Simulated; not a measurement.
# SNF3: single points with varied inputs

How do the results and run time of SNF3 respond when the settings are drawn wide?

Method: the settings change from run to run; program: unnamed code, Gaussian basis.

## 1. The molecule

The structure was relaxed beforehand with PBE0-D4/def2-TZVP.

SMILES `N#S(F)(F)F`, 5 atoms, charge 0, spin multiplicity 1.

Atoms are counted from 1 here; the program's logs count them from 0.

Bond lengths: N1–S2 1.409 Å, S2–F3 1.555 Å, S2–F4 1.555 Å, S2–F5 1.555 Å. Angles: N1–S2–F3 122.6°, N1–S2–F4 122.6°, N1–S2–F5 122.6°, F3–S2–F4 93.7°, F3–S2–F5 93.7°, F4–S2–F5 93.7°.

Coordinates:

```xyz
5

N    -0.3496   -0.0041    1.5914
S    -0.0473   -0.0006    0.2155
F     1.0233   -0.9393   -0.4090
F    -1.1086   -0.3176   -0.8758
F     0.4822    1.2616   -0.5222
```

## 2. wPBEh/def2-SVP

This run has high accuracy.

Input file in.yaml:

```yaml
crystal:
  periodic: [false, false, false]
  atoms:
    - {symbol: N, position_ang: [-0.349632, -0.004147, 1.591439]}
    - {symbol: S, position_ang: [-0.047346, -0.000562, 0.215506]}
    - {symbol: F, position_ang: [1.023340, -0.939269, -0.409009]}
    - {symbol: F, position_ang: [-1.108555, -0.317599, -0.875766]}
    - {symbol: F, position_ang: [0.482194, 1.261566, -0.522170]}
basis:
  gaussian: {orbitals: def2-SVP}
hamiltonian: {xc: {name: wPBEh}}
accuracy: high
```

Launch:

```
$ dft run in.yaml --threads 4 --pin off --events-out ev --progress --plain --max-ram 10444MiB
```

The log of the run:

```text
Functional definition: wPBEh
  name "wPBEh"
  cite "Heyd, Scuseria & Ernzerhof, J. Chem. Phys. 118, 8207 (2003) doi:10.1063/1.1564060"
  cite "Krukau, Vydrov, Izmaylov & Scuseria, J. Chem. Phys. 125, 224106 (2006) doi:10.1063/1.2404663"
  cite "Heyd & Scuseria, J. Chem. Phys. 120, 7274 (2004) doi:10.1063/1.1668634"
  cite "Ernzerhof & Perdew, J. Chem. Phys. 109, 3313 (1998) doi:10.1063/1.476928"
  cite "Perdew, Burke & Ernzerhof, Phys. Rev. Lett. 77, 3865 (1996) doi:10.1103/PhysRevLett.77.3865"
  parent pbe
  parameter a = 0.25
  parameter omega = 0.11/bohr
  exchange = wpbe_x - a*pbe_x_sr(omega) + a*exact_x_sr(omega)
  correlation = pbe_c
1525 factors; integrals over basis functions are off by at most 3.8e-9 eV
67 factors; integrals over basis functions are off by at most 2.2e-9 eV
mean field evaluation 1: about -20437.1897 eV, gradient 7.6e1 eV
mean field evaluation 2: about -20371.5815 eV, gradient 1.7e2 eV
mean field evaluation 4: about -20447.9911 eV, gradient 1.3e1 eV
mean field evaluation 8: about -20448.6191 eV, gradient 1.4e0 eV
mean field evaluation 16: about -20448.6230 eV, gradient 1.6e-4 eV
mean field -20448.62303297 eV, -751.4730358870 hartree, gradient 3.9e-8 eV, S^2 0.000000; 0 other end points of the search recorded, 0 dependent functions left out
reference -20448.62303422 eV, -751.4730359331 hartree; 25, 25 occupied and 49, 49 virtual orbitals, 1525 factors
Total energy: -20448.62303422 eV, -751.4730359331 hartree
```

It took 1 s on 4 threads of Intel Xeon Platinum 8559C, shared host.

## 3. BLYP/def2-TZVPP

Options: atoms shaken by 0.08 Å, finite nuclei.

Input file in.yaml:

```yaml
crystal:
  periodic: [false, false, false]
  atoms:
    - {symbol: N, position_ang: [-0.234160, 0.039832, 1.614511]}
    - {symbol: S, position_ang: [0.055815, 0.062043, 0.166972]}
    - {symbol: F, position_ang: [1.058800, -0.877553, -0.429986]}
    - {symbol: F, position_ang: [-1.163052, -0.273526, -0.888735]}
    - {symbol: F, position_ang: [0.377107, 1.138556, -0.392347]}
basis:
  gaussian: {orbitals: def2-TZVPP, nuclear_model: gaussian}
hamiltonian: {xc: {name: BLYP}}
```

Same command.

The log of the run:

```text
Functional definition: BLYP
  name "BLYP"
  cite "Becke, Phys. Rev. A 38, 3098 (1988) doi:10.1103/PhysRevA.38.3098"
  cite "Lee, Yang & Parr, Phys. Rev. B 37, 785 (1988) doi:10.1103/PhysRevB.37.785"
  parameter beta = 0.0042
  parameter a = 0.04918
  parameter b = 0.132
  parameter c = 0.2533
  parameter d = 0.349
  exchange = b88_x(beta = beta)
  correlation = lyp_c(a = a, b = b, c = c, d = d)
907 factors; their error is unknown
mean field evaluation 1: about -20456.9696 eV, gradient 9.7e1 eV
mean field evaluation 2: about -20316.7602 eV, gradient 2.2e2 eV
mean field evaluation 4: about -20471.8886 eV, gradient 3.5e1 eV
mean field evaluation 8: about -20473.5948 eV, gradient 4.4e-1 eV
mean field evaluation 16: about -20473.5883 eV, gradient 1.7e-4 eV
mean field -20473.58831465 eV, -752.3904930668 hartree, gradient 3.9e-5 eV, S^2 0.000000; 0 other end points of the search recorded, 0 dependent functions left out
reference -20473.58853197 eV, -752.3905010533 hartree; 25, 25 occupied and 141, 141 virtual orbitals, 907 factors
Total energy: -20473.58853197 eV, -752.3905010533 hartree
```

It took 0.55 s on 4 threads of Intel Xeon Platinum 8559C, shared host.

## 4. RPBE/def2-mTZVPP

Set apart from the defaults: coordinates scaled by 0.96, a grid of angular degree 47, high accuracy.

Input file in.yaml:

```yaml
crystal:
  periodic: [false, false, false]
  atoms:
    - {symbol: N, position_ang: [-0.335647, -0.003981, 1.527781]}
    - {symbol: S, position_ang: [-0.045453, -0.000540, 0.206885]}
    - {symbol: F, position_ang: [0.982407, -0.901698, -0.392649]}
    - {symbol: F, position_ang: [-1.064213, -0.304895, -0.840735]}
    - {symbol: F, position_ang: [0.462906, 1.211104, -0.501283]}
basis:
  gaussian: {orbitals: def2-mTZVPP, final_grid: {core_spheres: 20, valence_spheres: 16, degree: 47}}
hamiltonian: {xc: {name: RPBE}}
accuracy: high
```

The command is unchanged.

The log of the run:

```text
Functional definition: RPBE
  name "RPBE"
  cite "Hammer, Hansen & Nørskov, Phys. Rev. B 59, 7413 (1999) doi:10.1103/PhysRevB.59.7413"
  cite "Perdew, Burke & Ernzerhof, Phys. Rev. Lett. 77, 3865 (1996) doi:10.1103/PhysRevLett.77.3865"
  parameter kappa = 0.804
  parameter beta = 0.06672455060314922
  exchange = rpbe_x(kappa = kappa, mu = beta*pi^2/3)
  correlation = pbe_c(beta = beta)
2322 factors; integrals over basis functions are off by at most 3.4e-9 eV
mean field evaluation 1: about -20459.0361 eV, gradient 9.0e1 eV
mean field evaluation 2: about -20354.2796 eV, gradient 2.0e2 eV
mean field evaluation 4: about -20472.4706 eV, gradient 2.2e1 eV
mean field evaluation 8: about -20473.0765 eV, gradient 1.1e-1 eV
mean field evaluation 16: about -20473.0765 eV, gradient 8.4e-6 eV
mean field -20473.07651769 eV, -752.3716848754 hartree, gradient 2.0e-8 eV, S^2 0.000000; 0 other end points of the search recorded, 0 dependent functions left out
reference -20473.07651981 eV, -752.3716849535 hartree; 25, 25 occupied and 98, 98 virtual orbitals, 2322 factors
Total energy: -20473.07651981 eV, -752.3716849535 hartree
```

It took 1.3 s on 4 threads of Intel Xeon Platinum 8559C, shared host.

## 5. wB97M-V/aug-cc-pVTZ

Set apart from the defaults: charge -1, multiplicity 2.

Input file in.yaml:

```yaml
crystal:
  periodic: [false, false, false]
  atoms:
    - {symbol: N, position_ang: [-0.349632, -0.004147, 1.591439]}
    - {symbol: S, position_ang: [-0.047346, -0.000562, 0.215506]}
    - {symbol: F, position_ang: [1.023340, -0.939269, -0.409009]}
    - {symbol: F, position_ang: [-1.108555, -0.317599, -0.875766]}
    - {symbol: F, position_ang: [0.482194, 1.261566, -0.522170]}
basis:
  gaussian: {orbitals: aug-cc-pVTZ}
total_charge: -1
magnetization: {spin_polarized: true, initial_magnetization: 1}
hamiltonian: {xc: {name: wB97M-V}}
```

The command is unchanged.

The log of the run:

```text
Functional definition: wB97M-V
  name "wB97M-V"
  cite "Mardirossian & Head-Gordon, J. Chem. Phys. 144, 214110 (2016) doi:10.1063/1.4952647"
  cite "Becke, J. Chem. Phys. 107, 8554 (1997) doi:10.1063/1.475007"
  cite "Vydrov & Van Voorhis, J. Chem. Phys. 133, 244103 (2010) doi:10.1063/1.3521275"
  # Of w^i u^j: cxij and so on, Table III.
  parameter omega = 0.3/bohr
  parameter cx = 0.15
  parameter cx01 = 1.007
  parameter cx10 = 0.259
  parameter css00 = 0.443
  parameter css04 = -1.437
  parameter css10 = -4.535
  parameter css20 = -3.390
  parameter css43 = 4.278
  parameter cos00 = 1.000
  parameter cos10 = 1.358
  parameter cos20 = 2.924
  parameter cos21 = -8.812
  parameter cos60 = -1.390
  parameter cos61 = 9.142
  parameter b = 6.0
  parameter c = 0.01
  gx(w, u) = 1 - cx + cx01*u + cx10*w
  gss(w, u) = css00 + css04*u^4 + css10*w + css20*w^2 + css43*w^4*u^3
  gos(w, u) = cos00 + cos10*w + (cos20 + cos21*u)*w^2 + (cos60 + cos61*u)*w^6
  exchange = spin_sum(e_x_unif_sr(omega)*gx(b97_w, b97_u_x)) + cx*exact_x_sr(omega) + exact_x_lr(omega)
  correlation = spin_sum(e_c_pw_mod_same_spin*gss(b97_w, b97_u_same))
      + integral(e_c_pw_mod_opposite_spin*gos(b97_w_opposite, b97_u_opposite)) + vv10(b, c)
1160 factors; their error is unknown
245 factors; integrals over basis functions are off by at most 1.6e-5 eV
mean field evaluation 1: about -20458.5032 eV, gradient 5.7e1 eV
mean field evaluation 2: about -20423.8078 eV, gradient 1.1e2 eV
mean field evaluation 4: about -20473.3634 eV, gradient 7.0e0 eV
mean field evaluation 8: about -20473.6188 eV, gradient 2.0e-1 eV
mean field evaluation 16: about -20473.6297 eV, gradient 3.9e-3 eV
mean field evaluation 32: about -20473.4799 eV, gradient 2.5e0 eV
mean field -20473.62969251 eV, -752.3920136751 hartree, gradient 4.3e-5 eV, S^2 0.752352; 2 other end points of the search recorded, 0 dependent functions left out
reference -20473.62972676 eV, -752.3920149337 hartree; 26, 25 occupied and 208, 209 virtual orbitals, 1160 factors
Total energy: -20473.62972676 eV, -752.3920149337 hartree
```

Wall time 10 s (4 threads of Intel Xeon Platinum 8559C, shared host); peak memory 1 GiB.

⟨S²⟩ 0.752.

## 6. MP2/cc-pVTZ-DK

Options: finite nuclei.

Changes to in.yaml since step 5:

```diff
@@ -9,5 +9,4 @@
 basis:
-  gaussian: {orbitals: aug-cc-pVTZ}
-total_charge: -1
-magnetization: {spin_polarized: true, initial_magnetization: 1}
-hamiltonian: {xc: {name: wB97M-V}}
+  gaussian: {orbitals: cc-pVTZ-DK, nuclear_model: gaussian}
+hamiltonian: {xc: {name: HF}}
+correlation: {method: mp2}
```

The command is unchanged.

The log of the run:

```text
Functional definition: HF
  name "HF"
  cite "Fock, Z. Phys. 61, 126 (1930) doi:10.1007/BF01340294"
  parent pbe
  exchange = exact_x
  correlation = 0
955 factors; integrals over basis functions are off by at most 1.5e-3 eV
mean field evaluation 1: about -20447.2472 eV, gradient 5.9e1 eV
mean field evaluation 2: about -20447.5321 eV, gradient 5.9e1 eV
mean field evaluation 4: about -20453.4664 eV, gradient 5.4e0 eV
mean field evaluation 8: about -20453.5510 eV, gradient 5.5e-1 eV
mean field evaluation 16: about -20453.5528 eV, gradient 1.2e-6 eV
mean field -20453.55278497 eV, -751.6542009316 hartree, gradient 1.2e-6 eV, S^2 0.000000; 0 other end points of the search recorded, 0 dependent functions left out
9 core orbitals not correlated: weight in the atoms' cores, before any rotation towards them, 1.000 or more for the frozen orbitals, at most 0.000 for the correlated occupied ones
reference -20453.55278497 eV, -751.6542009316 hartree; 16, 16 occupied and 129, 129 virtual orbitals, 955 factors
second order -31.67917738 eV of doubles, -0.00000000 eV of singles
Total energy: -20485.23196234 eV, -752.8183892272 hartree
Relativity: scalar
```

Wall time 0.8 s (4 threads of Intel Xeon Platinum 8559C, shared host).

## 7. wB97M-V/def2-mTZVP

This run has charge +1, multiplicity 2, atoms shaken by 0.03 Å.

Input file in.yaml:

```yaml
crystal:
  periodic: [false, false, false]
  atoms:
    - {symbol: N, position_ang: [-0.341400, -0.003530, 1.654194]}
    - {symbol: S, position_ang: [-0.040114, -0.024767, 0.199511]}
    - {symbol: F, position_ang: [0.999607, -0.895765, -0.464038]}
    - {symbol: F, position_ang: [-1.135827, -0.297770, -0.848380]}
    - {symbol: F, position_ang: [0.437536, 1.274339, -0.523936]}
basis:
  gaussian: {orbitals: def2-mTZVP}
total_charge: 1
magnetization: {spin_polarized: true, initial_magnetization: 1}
hamiltonian: {xc: {name: wB97M-V}}
output: {forces: true}
```

The command is unchanged.

The log of the run:

```text
Functional definition: wB97M-V
  name "wB97M-V"
  cite "Mardirossian & Head-Gordon, J. Chem. Phys. 144, 214110 (2016) doi:10.1063/1.4952647"
  cite "Becke, J. Chem. Phys. 107, 8554 (1997) doi:10.1063/1.475007"
  cite "Vydrov & Van Voorhis, J. Chem. Phys. 133, 244103 (2010) doi:10.1063/1.3521275"
  # Of w^i u^j: cxij and so on, Table III.
  parameter omega = 0.3/bohr
  parameter cx = 0.15
  parameter cx01 = 1.007
  parameter cx10 = 0.259
  parameter css00 = 0.443
  parameter css04 = -1.437
  parameter css10 = -4.535
  parameter css20 = -3.390
  parameter css43 = 4.278
  parameter cos00 = 1.000
  parameter cos10 = 1.358
  parameter cos20 = 2.924
  parameter cos21 = -8.812
  parameter cos60 = -1.390
  parameter cos61 = 9.142
  parameter b = 6.0
  parameter c = 0.01
  gx(w, u) = 1 - cx + cx01*u + cx10*w
  gss(w, u) = css00 + css04*u^4 + css10*w + css20*w^2 + css43*w^4*u^3
  gos(w, u) = cos00 + cos10*w + (cos20 + cos21*u)*w^2 + (cos60 + cos61*u)*w^6
  exchange = spin_sum(e_x_unif_sr(omega)*gx(b97_w, b97_u_x)) + cx*exact_x_sr(omega) + exact_x_lr(omega)
  correlation = spin_sum(e_c_pw_mod_same_spin*gss(b97_w, b97_u_same))
      + integral(e_c_pw_mod_opposite_spin*gos(b97_w_opposite, b97_u_opposite)) + vv10(b, c)
793 factors; their error is unknown
174 factors; integrals over basis functions are off by at most 5.2e-6 eV
mean field evaluation 1: about -20452.4496 eV, gradient 5.4e1 eV
mean field evaluation 2: about -20449.3081 eV, gradient 6.6e1 eV
mean field evaluation 4: about -20460.7998 eV, gradient 2.2e0 eV
mean field evaluation 8: about -20460.8237 eV, gradient 7.2e-2 eV
mean field evaluation 16: about -20460.8715 eV, gradient 1.7e-2 eV
mean field evaluation 32: about -20460.8805 eV, gradient 2.8e-6 eV
mean field -20460.88049079 eV, -751.9234891537 hartree, gradient 1.9e-8 eV, S^2 0.753684; 2 other end points of the search recorded, 0 dependent functions left out
the calculation of the forces begins
reference -20460.88051506 eV, -751.9234900456 hartree; 25, 24 occupied and 73, 74 virtual orbitals, 793 factors
Total energy: -20460.88051506 eV, -751.9234900456 hartree
Atom 0 at    -0.341400    -0.003530     1.654194 Å, force    -0.652125    -0.008196     1.967086 eV/Å
Atom 1 at    -0.040114    -0.024767     0.199511 Å, force     0.166837     1.774025    -4.879571 eV/Å
Atom 2 at     0.999607    -0.895765    -0.464038 Å, force     1.101812    -1.122177     0.241200 eV/Å
Atom 3 at    -1.135827    -0.297770    -0.848380 Å, force    -0.758818    -0.565802     1.221325 eV/Å
Atom 4 at     0.437536     1.274339    -0.523936 Å, force     0.142294    -0.077850     1.449960 eV/Å
Dipole moment:    -0.024827    -0.067573     0.178653 e Å
```

It took 13 s on 4 threads of Intel Xeon Platinum 8559C, shared host; peak memory 0.51 GiB.

Largest force 5.195 eV/Å, ⟨S²⟩ 0.754.

## 8. wPBEh/aug-cc-pVDZ

Options: multiplicity 3.

Input file in.yaml:

```yaml
crystal:
  periodic: [false, false, false]
  atoms:
    - {symbol: N, position_ang: [-0.349632, -0.004147, 1.591439]}
    - {symbol: S, position_ang: [-0.047346, -0.000562, 0.215506]}
    - {symbol: F, position_ang: [1.023340, -0.939269, -0.409009]}
    - {symbol: F, position_ang: [-1.108555, -0.317599, -0.875766]}
    - {symbol: F, position_ang: [0.482194, 1.261566, -0.522170]}
basis:
  gaussian: {orbitals: aug-cc-pVDZ}
magnetization: {spin_polarized: true, initial_magnetization: 2}
hamiltonian: {xc: {name: wPBEh}}
```

Launched as before.

The log of the run:

```text
Functional definition: wPBEh
  name "wPBEh"
  cite "Heyd, Scuseria & Ernzerhof, J. Chem. Phys. 118, 8207 (2003) doi:10.1063/1.1564060"
  cite "Krukau, Vydrov, Izmaylov & Scuseria, J. Chem. Phys. 125, 224106 (2006) doi:10.1063/1.2404663"
  cite "Heyd & Scuseria, J. Chem. Phys. 120, 7274 (2004) doi:10.1063/1.1668634"
  cite "Ernzerhof & Perdew, J. Chem. Phys. 109, 3313 (1998) doi:10.1063/1.476928"
  cite "Perdew, Burke & Ernzerhof, Phys. Rev. Lett. 77, 3865 (1996) doi:10.1103/PhysRevLett.77.3865"
  parent pbe
  parameter a = 0.25
  parameter omega = 0.11/bohr
  exchange = wpbe_x - a*pbe_x_sr(omega) + a*exact_x_sr(omega)
  correlation = pbe_c
1147 factors; their error is unknown
95 factors; integrals over basis functions are off by at most 6.8e-7 eV
mean field evaluation 1: about -20449.1663 eV, gradient 4.1e1 eV
mean field evaluation 2: about -20437.3507 eV, gradient 6.5e1 eV
mean field evaluation 4: about -20455.2062 eV, gradient 4.6e0 eV
mean field evaluation 8: about -20455.2825 eV, gradient 4.5e-2 eV
mean field evaluation 16: about -20455.4170 eV, gradient 4.1e-4 eV
mean field evaluation 32: about -20455.4170 eV, gradient 3.0e-2 eV
mean field evaluation 64: about -20455.4170 eV, gradient 7.6e-2 eV
mean field -20455.41719846 eV, -751.7227168638 hartree, gradient 3.2e-6 eV, S^2 2.004712; 9 other end points of the search recorded, 0 dependent functions left out
reference -20455.41724894 eV, -751.7227187189 hartree; 26, 24 occupied and 93, 95 virtual orbitals, 1147 factors
Total energy: -20455.41724894 eV, -751.7227187189 hartree
```

Wall time 20 s (4 threads of Intel Xeon Platinum 8559C, shared host); peak memory 0.53 GiB.

⟨S²⟩ 2.005.

## 9. SVWN5/def2-mTZVP

Options: high accuracy, the search for lower states set to full.

Changes to in.yaml since step 8:

```diff
@@ -9,4 +9,5 @@
 basis:
-  gaussian: {orbitals: aug-cc-pVDZ}
-magnetization: {spin_polarized: true, initial_magnetization: 2}
-hamiltonian: {xc: {name: wPBEh}}
+  gaussian: {orbitals: def2-mTZVP}
+hamiltonian: {xc: {name: SVWN5}}
+accuracy: high
+scf: {lower_state_search: full}
```

The command is unchanged.

The log of the run:

```text
Functional definition: SVWN5
  name "SVWN5"
  cite "Dirac, Proc. Camb. Phil. Soc. 26, 376 (1930) doi:10.1017/S0305004100016108"
  cite "Slater, Phys. Rev. 81, 385 (1951) doi:10.1103/PhysRev.81.385"
  cite "Vosko, Wilk & Nusair, Can. J. Phys. 58, 1200 (1980) doi:10.1139/p80-159"
  exchange = slater_x
  correlation = vwn5_c
1860 factors; integrals over basis functions are off by at most 4.0e-9 eV
mean field evaluation 1: about -20361.6101 eV, gradient 9.0e1 eV
mean field evaluation 2: about -20361.6070 eV, gradient 9.0e1 eV
mean field evaluation 4: about -20367.6720 eV, gradient 7.4e1 eV
mean field evaluation 8: about -20376.4394 eV, gradient 5.8e-1 eV
mean field evaluation 16: about -20376.4394 eV, gradient 2.7e-5 eV
mean field evaluation 32: about -20352.3447 eV, gradient 5.6e1 eV
mean field -20376.43938493 eV, -748.8203357496 hartree, gradient 2.3e-8 eV, S^2 0.000000; 0 other end points of the search recorded, 0 dependent functions left out
reference -20376.43938697 eV, -748.8203358245 hartree; 25, 25 occupied and 73, 73 virtual orbitals, 1860 factors
Total energy: -20376.43938697 eV, -748.8203358245 hartree
```

Wall time 0.85 s (4 threads of Intel Xeon Platinum 8559C, shared host).

## 10. B3LYP5/def2-TZVPP

Changes to in.yaml since step 9:

```diff
@@ -9,5 +9,4 @@
 basis:
-  gaussian: {orbitals: def2-mTZVP}
-hamiltonian: {xc: {name: SVWN5}}
-accuracy: high
-scf: {lower_state_search: full}
+  gaussian: {orbitals: def2-TZVPP}
+hamiltonian: {xc: {name: B3LYP5}}
+output: {forces: true}
```

The command is unchanged.

The log of the run:

```text
Functional definition: B3LYP5
  name "B3LYP5"
  cite "Stephens, Devlin, Chabalowski & Frisch, J. Phys. Chem. 98, 11623 (1994) doi:10.1021/j100096a001"
  cite "Becke, Phys. Rev. A 38, 3098 (1988) doi:10.1103/PhysRevA.38.3098"
  cite "Lee, Yang & Parr, Phys. Rev. B 37, 785 (1988) doi:10.1103/PhysRevB.37.785"
  cite "Vosko, Wilk & Nusair, Can. J. Phys. 58, 1200 (1980) doi:10.1139/p80-159"
  parameter a0 = 0.2
  parameter ax = 0.72
  parameter ac = 0.81
  exchange = (1 - a0 - ax)*slater_x + ax*b88_x + a0*exact_x
  correlation = (1 - ac)*vwn5_c + ac*lyp_c
919 factors; their error is unknown
mean field evaluation 1: about -20460.8646 eV, gradient 8.4e1 eV
mean field evaluation 2: about -20394.2019 eV, gradient 1.8e2 eV
mean field evaluation 4: about -20472.2939 eV, gradient 1.7e1 eV
mean field evaluation 8: about -20472.7377 eV, gradient 1.8e-1 eV
mean field evaluation 16: about -20472.7377 eV, gradient 5.9e-5 eV
mean field -20472.73772321 eV, -752.3592344078 hartree, gradient 5.9e-5 eV, S^2 0.000000; 0 other end points of the search recorded, 0 dependent functions left out
the calculation of the forces begins
reference -20472.73788422 eV, -752.3592403249 hartree; 25, 25 occupied and 141, 141 virtual orbitals, 919 factors
Total energy: -20472.73788422 eV, -752.3592403249 hartree
Atom 0 at    -0.349632    -0.004147     1.591439 Å, force    -0.072260    -0.000825     0.328768 eV/Å
Atom 1 at    -0.047346    -0.000562     0.215506 Å, force    -0.105999    -0.001360     0.482943 eV/Å
Atom 2 at     1.023340    -0.939269    -0.409009 Å, force     0.390656    -0.349032    -0.198697 eV/Å
Atom 3 at    -1.108555    -0.317599    -0.875766 Å, force    -0.401930    -0.117969    -0.372243 eV/Å
Atom 4 at     0.482194     1.261566    -0.522170 Å, force     0.189532     0.469186    -0.240771 eV/Å
Dipole moment:     0.091749     0.001089    -0.417624 e Å
```

Run time: 0.95 s. Hardware: 4 threads of Intel Xeon Platinum 8559C, shared host.

Largest force 0.560 eV/Å, dipole 2.05 D.

## 11. The runs in one table

| level | charge | multiplicity | geometry | functions | energy (eV) | time |
| --- | --- | --- | --- | --- | --- | --- |
| wPBEh/def2-SVP | 0 | 1 | relaxed | 74 | -20448.623 | 1 s |
| BLYP/def2-TZVPP | 0 | 1 | shaken | 166 | -20473.589 | 0.55 s |
| RPBE/def2-mTZVPP | 0 | 1 | scaled | 123 | -20473.077 | 1.3 s |
| wB97M-V/aug-cc-pVTZ | -1 | 2 | relaxed | 234 | -20473.630 | 10 s |
| MP2/cc-pVTZ-DK | 0 | 1 | relaxed | 154 | -20485.232 | 0.8 s |
| wB97M-V/def2-mTZVP | 1 | 2 | shaken | 98 | -20460.881 | 13 s |
| wPBEh/aug-cc-pVDZ | 0 | 3 | relaxed | 119 | -20455.417 | 20 s |
| SVWN5/def2-mTZVP | 0 | 1 | relaxed | 98 | -20376.439 | 0.85 s |
| B3LYP5/def2-TZVPP | 0 | 1 | relaxed | 166 | -20472.738 | 0.95 s |

## 12. Results

| quantity | value |
| --- | --- |
| runs | 9 |
| quickest | BLYP/def2-TZVPP, 0.55 s |
| slowest | wPBEh/aug-cc-pVDZ, 20 s |
| spread of total energies, same state and geometry | 108.8 eV |

Run time spans a factor of 36, from BLYP/def2-TZVPP to wPBEh/aug-cc-pVDZ. Total energies of the same state differ by 109 eV between levels (basis, cores and relativity included), so only differences within one level mean anything. At the PBE0-D4/def2-TZVP geometry and in the same state, other levels leave forces up to 0.56 eV/Å (B3LYP5/def2-TZVPP).
